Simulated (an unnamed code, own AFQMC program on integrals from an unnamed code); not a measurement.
# H2O2 (triplet): AFQMC on the coupled-cluster ladder at scale of all distances = 1.739, cc-pVDZ, part 2 of 2

unnamed code, Gaussian basis, and an in-house AFQMC program on its integrals; all values are calculated; cc-pVDZ, frozen cores. The steps go on from the part before.

## 9. CCSDT(Q) on UHF

The input, in.yaml:

```yaml
crystal:
  periodic: [false, false, false]
  atoms:
    - {symbol: O, position_ang: [0.000000, -0.199695, 1.625483]}
    - {symbol: O, position_ang: [0.000000, 0.199695, -1.625483]}
    - {symbol: H, position_ang: [0.000000, 1.481096, 1.753300]}
    - {symbol: H, position_ang: [0.000000, -1.481096, -1.753300]}
basis:
  gaussian: {orbitals: cc-pVDZ}
magnetization: {spin_polarized: true, initial_magnetization: 2}
correlation: {method: ccsdt_q, electrons: outside_noble_gas}
```

The run is started by

```sh
$ dft run in.yaml --threads 1 --pin off --events-out ev --progress --plain --max-ram 1382MiB
```

The log of the run, cut to the lines that bear on the results:

```text
Functional definition: HF
  name "HF"
  cite "Fock, Z. Phys. 61, 126 (1930) doi:10.1007/BF01340294"
  parent pbe
[...]
567 factors; integrals over basis functions are off by at most 2.6e-7 eV
[...]
mean field -4097.87495771 eV, -150.5941270564 hartree, gradient 8.4e-10 eV, S^2 3.521199; 73 other end points of the search recorded, 0 dependent functions left out
determinant -4097.87495771 eV, -150.5941270564 hartree, with singles and doubles -4105.71336068 eV, -150.8821830525 hartree
determinant -4097.87179832 eV, -150.5940109509 hartree, with singles and doubles -4105.71650868 eV, -150.8822987396 hartree
determinant -4097.85907306 eV, -150.5935433064 hartree, with singles and doubles -4105.74172177 eV, -150.8832253034 hartree
determinant -4097.84613466 eV, -150.5930678289 hartree, with singles and doubles -4105.71501005 eV, -150.8822436657 hartree
[...]
determinant -4094.56924108 eV, -150.4726442111 hartree, with singles and doubles -4105.81021589 eV, -150.8857424158 hartree
determinant -4094.53408456 eV, -150.4713522325 hartree, with no singles and doubles
determinant -4091.79736964 eV, -150.3707798143 hartree, with singles and doubles -4104.47451366 eV, -150.8366562642 hartree
determinant -4088.41466532 eV, -150.2464677236 hartree, with singles and doubles -4104.31911528 eV, -150.8309454791 hartree
[...]
2 core orbitals not correlated: weight in the atoms' cores, before any rotation towards them, 1.000 or more for the frozen orbitals, at most 0.000 for the correlated occupied ones
reference -4094.60088479 eV, -150.4738070960 hartree; 8, 6 occupied and 28, 30 virtual orbitals, 567 factors
second order -9.49527335 eV of doubles, -0.00000000 eV of singles
cycle   1  -10.15195137 eV  change   -6.6e-1 eV  update   1.2e-1
[...]
cycle  51  -11.62446364 eV  change    8.2e-7 eV  update   1.0e-6
perturbative correction -0.04551181 eV, -0.0016725282 hartree
Total energy: -4106.27086024 eV, -150.9026707836 hartree
```

It took 3.6 min on 1 thread of Intel Xeon Platinum 8375C at 2.90GHz (Ice Lake), shared host; peak memory 0.35 GiB.

From the report: ⟨S²⟩ of the determinant 2.025 (pure triplet: 2.00); correlation -11.6700 eV; T1 0.051; largest double amplitude 0.16.

## 10. Phaseless AFQMC, CISD trial on UHF

It reads the integrals that the CCSD(T) run on this determinant wrote.

The run is started by

```sh
$ afqmc ham --method phaseless --trial cisd --walkers 60 --populations 1 --least-time 40 --time-step 0.005 --steps-per-block 50 --equilibration-blocks 40 --max-blocks 300 --target-error 0.0009 --factor-cut 1e-05 --start spin_pure --seed 198 --release-times 0.24,0.51,0.99,1.62,2.4 --release-step 0.03 --release-every 4 --taylor-order 6
```

The log of the run:

```text
orbitals 36  electrons 8 6  factors 214 of 348
reference energy -150.47380534 Eh
CCSD correlation -0.41267549 Eh in 17 cycles, weight of the determinant in the CISD state 0.7220
energy of the start -150.878439 Eh
 block  time / (1/Eh)  mean weight  energy / Eh
     1     0.250  1.0033  -150.874907
     2     0.500  0.9996  -150.879629
     3     0.750  1.0009  -150.894320
     4     1.000  1.0000  -150.887419
     5     1.250  0.9996  -150.893904
     6     1.500  0.9991  -150.891527
     7     1.750  0.9986  -150.889851
     8     2.000  1.0006  -150.880225
     9     2.250  1.0001  -150.885786
    10     2.500  1.0011  -150.889253
    17     4.250  1.0036  -150.894325
    25     6.250  1.0019  -150.891673
    33     8.250  1.0025  -150.891244
    41    10.250  1.0002  -150.918955
    49    12.250  0.9999  -150.915308
    57    14.250  1.0049  -150.888507
    65    16.250  1.0014  -150.953897
    73    18.250  0.9811  -150.898415
    81    20.250  1.0016  -150.895700
    89    22.250  0.9998  -150.920269
    97    24.250  1.0021  -150.903513
   105    26.250  1.0001  -150.899508
   113    28.250  0.9983  -150.888885
   121    30.250  1.0019  -150.872188
   129    32.250  0.9976  -150.892148
   137    34.250  1.0023  -150.897573
   145    36.250  1.0017  -150.916741
   153    38.250  0.9994  -150.899678
   161    40.250  1.0010  -150.897142
   169    42.250  1.0012  -150.910677
   177    44.250  1.0019  -150.891772
   185    46.250  1.0003  -150.921018
   193    48.250  1.0028  -150.875332
   201    50.250  1.0014  -150.904045
   209    52.250  0.9852  -150.878164
   217    54.250  0.9984  -150.915658
   225    56.250  0.9975  -150.898264
   233    58.250  1.0024  -150.899948
   241    60.250  1.0060  -150.903348
   249    62.250  1.0022  -150.887401
   257    64.250  0.9965  -150.910899
   265    66.250  0.9970  -150.902845
   273    68.250  0.9991  -150.882170
   281    70.250  1.0026  -150.902335
   289    72.250  0.9962  -150.886129
   297    74.250  0.9992  -150.882182
   305    76.250  0.9983  -150.912186
   313    78.250  1.0035  -150.893115
   321    80.250  1.0024  -150.885474
   329    82.250  1.0026  -150.887275
   337    84.250  1.0010  -150.890527
blocks merged  error / Eh  count
     1  0.000689  300
     2  0.000777  150
     4  0.000869  75
     8  0.000936  37
    16  0.000905  18
    32  0.001055  9
released: time / (1/Eh)  energy / Eh  error  mean overlap
  0.24  -150.897283  0.001376  1.0010
  0.51  -150.898188  0.001446  0.9975
  0.99  -150.898544  0.001702  1.0043
  1.62  -150.897763  0.002336  1.0270
  2.40  -150.896740  0.003552  1.0503
energy -150.894815 +/- 0.000936 Eh
```

Hardware: 1 thread of Intel Xeon Platinum 8375C at 2.90GHz (Ice Lake), shared host.

Energy -4106.0571 ± 0.0255 eV. Caveats: constraint bias not in the error.

## 11. Phaseless AFQMC, single-determinant trial on UHF

It reads the integrals that the CCSD(T) run on this determinant wrote.

The run is started by

```sh
$ afqmc ham --method phaseless --trial hf --walkers 120 --populations 1 --least-time 40 --time-step 0.005 --steps-per-block 20 --equilibration-blocks 160 --max-blocks 600 --target-error 0.0027 --factor-cut 1e-05 --start spin_pure --seed 2117 --taylor-order 6
```

The log of the run:

```text
orbitals 36  electrons 8 6  factors 214 of 348
reference energy -150.47380534 Eh
CCSD correlation -0.41267549 Eh in 17 cycles, weight of the determinant in the CISD state 0.7220
energy of the start -150.474927 Eh
 block  time / (1/Eh)  mean weight  energy / Eh
     1     0.100  0.9995  -150.580651
     2     0.200  1.0040  -150.658108
     3     0.300  0.9998  -150.693276
     4     0.400  1.0048  -150.725945
     5     0.500  1.0002  -150.750301
     6     0.600  1.0024  -150.780150
     7     0.700  0.9985  -150.788573
     8     0.800  1.0027  -150.782764
     9     0.900  1.0010  -150.793211
    10     1.000  1.0002  -150.810650
    20     2.000  0.9984  -150.828871
    39     3.900  0.9990  -150.826318
    58     5.800  1.0009  -150.914909
    77     7.700  0.9999  -150.828576
    96     9.600  0.9951  -150.885842
   115    11.500  1.0009  -150.904765
   134    13.400  0.9986  -150.857814
   153    15.300  0.9908  -150.887394
   172    17.200  1.0026  -150.866085
   191    19.100  0.9962  -150.847659
   210    21.000  1.0023  -150.832915
   229    22.900  0.9996  -150.855779
   248    24.800  0.9997  -150.906997
   267    26.700  1.0030  -150.919583
   286    28.600  1.0002  -150.921479
   305    30.500  0.9987  -150.868931
   324    32.400  0.9954  -150.858832
   343    34.300  0.9985  -150.830495
   362    36.200  1.0030  -150.887301
   381    38.100  1.0035  -150.912614
   400    40.000  1.0006  -150.892016
   419    41.900  1.0010  -150.876646
   438    43.800  0.9972  -150.843133
   457    45.700  0.9979  -150.816398
   476    47.600  1.0009  -150.897245
   495    49.500  1.0010  -150.872381
   514    51.400  0.9997  -150.822996
   533    53.300  0.9993  -150.868317
   552    55.200  0.9994  -150.863939
   571    57.100  1.0007  -150.888414
   590    59.000  1.0008  -150.837193
   609    60.900  0.9944  -150.863083
   628    62.800  1.0009  -150.882797
   647    64.700  0.9964  -150.835189
   666    66.600  0.9986  -150.904917
   685    68.500  1.0022  -150.819289
   704    70.400  1.0032  -150.899684
   723    72.300  0.9992  -150.864729
   742    74.200  1.0008  -150.870312
blocks merged  error / Eh  count
     1  0.001579  600
     2  0.002038  300
     4  0.002625  150
     8  0.003262  75
    16  0.003758  37
    32  0.004280  18
    64  0.004680  9
energy -150.867970 +/- 0.004280 Eh
```

Energy -4105.3266 ± 0.1165 eV. Caveats: constraint bias not in the error; error above the target.

## 12. AFQMC on the ladder

On the UHF determinant, counted from CCSDT(Q) (a yardstick, not exact):

```
                                                             level  energy (eV)  from CCSDT(Q) (kcal/mol)  statistical error (kcal/mol)
                                                                HF   -4094.6008                   +269.12                                       
                                                               MP2   -4104.0961                    +50.15                                       
                                                              CCSD   -4105.8303                    +10.16                                       
                                                           CCSD(T)   -4106.1766                     +2.17                                       
                                                          CCSDT(Q)   -4106.2709                      0.00                                       
               Phaseless AFQMC, CISD trial, step 0.005, 60 walkers   -4106.0571                     +4.93                          0.59
Phaseless AFQMC, single-determinant trial, step 0.005, 120 walkers   -4105.3266                    +21.78                          2.69
```

The functionals' totals stand on their own zeros and serve differences with other points: PBE -4110.991 eV; r2SCAN -4113.347 eV; PBE0 -4110.817 eV; B3LYP -4115.376 eV; wB97M-V -4113.565 eV; B2PLYP -4111.549 eV.

## 13. Outcome

The summary covers parts 1 to 2.

| quantity | value |
| --- | --- |
| CCSD(T) on UHF from CCSDT(Q) | +2.17 kcal/mol |
| Phaseless AFQMC, CISD trial on UHF from CCSDT(Q) | +4.93 ± 0.59 kcal/mol |
| Phaseless AFQMC, single-determinant trial on UHF from CCSDT(Q) | +21.78 ± 2.69 kcal/mol |

**Reading.** On UHF the phaseless walk with the CISD trial lies +4.93 kcal/mol from CCSDT(Q), 8 times its error bar. A single-determinant trial moves the result by +16.85 kcal/mol. Error bars are statistical and leave out the constraint, the time step and what remains of the start.
